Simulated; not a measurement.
# B3H (singlet): correlated methods under varied settings, part 2 of 2

Gaussian basis; the settings change from run to run. Earlier steps stand in the parts before.

### Step 7. MRCISD+Q(2,8)/6-31G

Contents of in.yaml:

```yaml
crystal:
  periodic: [false, false, false]
  atoms:
    - {symbol: B, position_ang: [0.000000, -0.796508, -0.346642]}
    - {symbol: B, position_ang: [0.000000, 0.061998, 0.950518]}
    - {symbol: B, position_ang: [0.000000, 0.685766, -0.794078]}
    - {symbol: H, position_ang: [0.000000, 0.522819, 2.040076]}
basis:
  gaussian: {orbitals: 6-31G, fitting: {mean_field: def2-universal-jkfit}}
correlation: {method: fic_mrcisd_q, electrons: valence, active_space: {window: {electrons: 2, orbitals: 8}}}
accuracy: high
scf: {lower_state_search: light}
```

Started as:

```
> dft run in.yaml --threads 1 --pin off --events-out ev --progress --plain --max-ram 2393MiB
```

Log (excerpt; [...] marks lines left out):

```text
Functional definition: HF
  name "HF"
  cite "Fock, Z. Phys. 61, 126 (1930) doi:10.1007/BF01340294"
  parent pbe
[...]
243 factors; integrals over basis functions are off by at most 3.6e-2 eV
[...]
mean field -2022.82640507 eV, -74.3374992652 hartree, gradient 9.2e-9 eV, S^2 0.000000; 0 other end points of the search recorded, 0 dependent functions left out; unrestricted orbitals would lower it
reference -2022.82640507 eV, -74.3374992652 hartree; 8, 8 occupied and 21, 21 virtual orbitals, 243 factors
state -2023.92231448 eV, -74.3777731935 hartree
contracted CI cycle   1: correlation 0.00000000 eV, 0.0000000000 hartree, residual 1.44e1 eV
contracted CI cycle   2: correlation -4.18350275 eV, -0.1537408904 hartree, residual 3.52e0 eV
contracted CI cycle   3: correlation -4.50684927 eV, -0.1656236558 hartree, residual 1.20e0 eV
contracted CI cycle   4: correlation -4.54763525 eV, -0.1671225129 hartree, residual 5.36e-1 eV
[...]
contracted CI cycle  11: correlation -4.55761742 eV, -0.1674893508 hartree, residual 9.53e-4 eV
contracted CI cycle  12: correlation -4.55761744 eV, -0.1674893516 hartree, residual 4.07e-4 eV
contracted CI cycle  13: correlation -4.55761744 eV, -0.1674893518 hartree, residual 1.82e-4 eV
contracted CI cycle  14: correlation -4.55761744 eV, -0.1674893518 hartree, residual 8.21e-5 eV
contracted CI cycle  15: correlation -4.55761745 eV, -0.1674893518 hartree, residual 3.35e-5 eV
contracted CI cycle  16: correlation -4.55761745 eV, -0.1674893518 hartree, residual 1.33e-5 eV
contracted CI cycle  17: correlation -4.55761745 eV, -0.1674893518 hartree, residual 5.04e-6 eV
contracted CI cycle  18: correlation -4.55761745 eV, -0.1674893518 hartree, residual 1.95e-6 eV
contracted CI cycle  19: correlation -4.55761745 eV, -0.1674893518 hartree, residual 8.10e-7 eV
state -2023.92231448 eV, -74.3777731935 hartree; corrected -2029.09127978 eV, -74.5677291643 hartree
WARN: 1 active orbitals are nearly empty or full. The corrections depend on them more than the energy does, and are more stable in an active space without them
Total energy: -2029.09127978 eV, -74.5677291643 hartree
```

Run time: 3.5 s. Hardware: 1 thread of Arm Neoverse V2, shared host.

From the report: 50 determinants; active occupations 1.81, 0.16, 0.02, 0.00, 0.00, 0.00, 0.00, 0.00. The report marks this result as in doubt.

### Step 8. CCSD(T) on RHF/cc-pVDZ

Contents of in.yaml:

```yaml
crystal:
  periodic: [false, false, false]
  atoms:
    - {symbol: B, position_ang: [0.000000, -0.796508, -0.346642]}
    - {symbol: B, position_ang: [0.000000, 0.061998, 0.950518]}
    - {symbol: B, position_ang: [0.000000, 0.685766, -0.794078]}
    - {symbol: H, position_ang: [0.000000, 0.522819, 2.040076]}
basis:
  gaussian: {orbitals: cc-pVDZ}
magnetization: {spin_polarized: false}
correlation: {method: ccsd_t, electrons: valence}
scf: {lower_state_search: off}
```

The command is unchanged.

Log (excerpt; [...] marks lines left out):

```text
Functional definition: HF
  name "HF"
  cite "Fock, Z. Phys. 61, 126 (1930) doi:10.1007/BF01340294"
  parent pbe
[...]
441 factors; integrals over basis functions are off by at most 8.9e-4 eV
[...]
mean field -2023.86212734 eV, -74.3755613567 hartree, gradient 2.0e-6 eV, S^2 0.000000; 0 other end points of the search recorded, 0 dependent functions left out
3 core orbitals not correlated: weight in the atoms' cores, before any rotation towards them, 1.000 or more for the frozen orbitals, at most 0.000 for the correlated occupied ones
reference -2023.86212734 eV, -74.3755613567 hartree; 5, 5 occupied and 39, 39 virtual orbitals, 441 factors
second order -7.07288249 eV of doubles, -0.00000000 eV of singles
cycle   1  -7.04502145 eV  change    2.8e-2 eV  update   1.2e-1
[...]
cycle  15  -7.58264817 eV  change    3.8e-6 eV  update   2.6e-6
perturbative correction -0.66366032 eV, -0.0243890668 hartree
Total energy: -2032.10843583 eV, -74.6786076041 hartree
Checks for a lower state left out: stability, starts, cluster_reference, orbital_swaps, neighbouring_geometries, increment
```

It took 0.33 s on 1 thread of Arm Neoverse V2, shared host.

From the report: correlation -8.2463 eV; T1 0.038; largest double amplitude 0.13.

### Step 9. BCCD(T) on RHF/cc-pVDZ

Edit in.yaml of step 8 so:

```diff
@@ -10,3 +10,3 @@
 magnetization: {spin_polarized: false}
-correlation: {method: ccsd_t, electrons: valence}
-scf: {lower_state_search: off}
+correlation: {method: bccd_t, electrons: outside_noble_gas}
+accuracy: high
```

Launched as before.

Log (excerpt; [...] marks lines left out):

```text
Functional definition: HF
  name "HF"
  cite "Fock, Z. Phys. 61, 126 (1930) doi:10.1007/BF01340294"
  parent pbe
[...]
1029 factors; integrals over basis functions are off by at most 2.5e-9 eV
[...]
mean field -2023.86213760 eV, -74.3755617339 hartree, gradient 2.6e-8 eV, S^2 0.000000; 4 other end points of the search recorded, 0 dependent functions left out; unrestricted orbitals would lower it
determinant -2023.86213760 eV, -74.3755617339 hartree, with singles and doubles -2031.44476461 eV, -74.6542181368 hartree
determinant -2021.48004414 eV, -74.2880214137 hartree, with singles and doubles -2028.07638973 eV, -74.5304326431 hartree
3 core orbitals not correlated: weight in the atoms' cores, before any rotation towards them, 1.000 or more for the frozen orbitals, at most 0.000 for the correlated occupied ones
reference -2023.86213760 eV, -74.3755617339 hartree; 5, 5 occupied and 39, 39 virtual orbitals, 1029 factors
second order -7.07289596 eV of doubles, -0.00000000 eV of singles
cycle   1  -7.52267091 eV  change    6.0e-2 eV  update   1.9e-2
[...]
cycle  29  -7.54373035 eV  change  -3.6e-10 eV  update  5.8e-10
perturbative correction -0.70312487 eV, -0.0258393623 hartree
Total energy: -2032.10899282 eV, -74.6786280732 hartree
```

Wall time 1.9 s (1 thread of Arm Neoverse V2, shared host).

From the report: correlation -8.2469 eV; largest double amplitude 0.13.

### Step 10. CCSDTQ on RHF/STO-3G

Edit in.yaml of step 9 so:

```diff
@@ -8,5 +8,7 @@
 basis:
-  gaussian: {orbitals: cc-pVDZ}
+  gaussian: {orbitals: STO-3G, point_charges: [{charge: -1.00, position_ang: [2.756, 0.895, -0.722]}]}
 magnetization: {spin_polarized: false}
-correlation: {method: bccd_t, electrons: outside_noble_gas}
-accuracy: high
+hamiltonian: {pseudopotentials: {relativity: scalar}}
+correlation: {method: ccsdtq, electrons: outside_noble_gas}
+scf: {omitted_lower_state_checks: [cluster_reference]}
+output: {forces: true}
```

Same command.

Log (excerpt; [...] marks lines left out):

```text
Functional definition: HF
  name "HF"
  cite "Fock, Z. Phys. 61, 126 (1930) doi:10.1007/BF01340294"
  parent pbe
[...]
280 factors; integrals over basis functions are off by at most 2.2e-8 eV
[...]
mean field -1996.41872264 eV, -73.3670348358 hartree, gradient 2.1e-6 eV, S^2 0.000000; 1 other end points of the search recorded, 0 dependent functions left out; unrestricted orbitals would lower it
3 core orbitals not correlated: weight in the atoms' cores, before any rotation towards them, 1.000 or more for the frozen orbitals, at most 0.000 for the correlated occupied ones
reference -1996.41872264 eV, -73.3670348358 hartree; 5, 5 occupied and 8, 8 virtual orbitals, 280 factors
second order -5.29496177 eV of doubles, -0.00000000 eV of singles
cycle   1  -5.21108017 eV  change    8.4e-2 eV  update   1.5e-1
[...]
cycle  25  -6.35818686 eV  change    5.8e-8 eV  update   9.0e-7
[...]
Total energy: -2002.77690950 eV, -73.6006938931 hartree
Relativity: scalar
Atom 0 at     0.000000    -0.796508    -0.346642 Å, force    -0.307767     1.538754    -0.327965 eV/Å
Atom 1 at     0.000000     0.061998     0.950518 Å, force    -0.171829     1.720288    -2.994820 eV/Å
Atom 2 at     0.000000     0.685766    -0.794078 Å, force     0.594422    -2.963760     3.434968 eV/Å
Atom 3 at     0.000000     0.522819     2.040076 Å, force     0.077976    -0.480452    -0.028591 eV/Å
Dipole moment:     0.152847     0.217360    -0.154101 e Å
Checks for a lower state left out: cluster_reference
```

Run time: 5.5 s. Hardware: 1 thread of Arm Neoverse V2, shared host.

From the report: correlation -6.3582 eV; T1 0.052; largest double amplitude 0.19.

### Step 11. All runs side by side

 † marks a result that the program doubts.

| level | correlated | functions | energy (eV) | time |
| --- | --- | --- | --- | --- |
| BCCD(T) on RHF/cc-pVDZ | valence | 47 | -2032.1090 | 0.87 s |
| HF/6-31G |  | 29 | -2022.8266 | 0.21 s |
| HF/cc-pVDZ |  | 47 | -2023.8621 | 0.27 s |
| MRCISD+Q(relaxed)(10,6)/6-31G (mean of several states) | outside noble gas | 29 | -2027.8055 | 1.4 s |
| CISD/cc-pVDZ (beside a point charge) | valence | 47 | -2030.7491 | 0.78 s |
| MRCISD+Q(2,8)/6-31G † | valence | 29 | -2029.0913 | 3.5 s |
| CCSD(T) on RHF/cc-pVDZ | valence | 47 | -2032.1084 | 0.33 s |
| BCCD(T) on RHF/cc-pVDZ | outside noble gas | 47 | -2032.1090 | 1.9 s |
| CCSDTQ on RHF/STO-3G (beside a point charge, relativity set) | outside noble gas | 16 | -2002.7769 | 5.5 s |

### Step 12. Outcome

This closing draws on all 2 parts.

| quantity | value |
| --- | --- |
| runs | 9 |
| quickest | HF/6-31G, 0.21 s |
| slowest | CCSDTQ on RHF/STO-3G (beside a point charge, relativity set), 5.5 s |

What this shows: Total energies in different bases, with other cores or another treatment of relativity can't be set against each other. CCSDTQ on RHF/STO-3G (beside a point charge, relativity set) took 26 times as long as HF/6-31G; the jobs differ in more than the method.
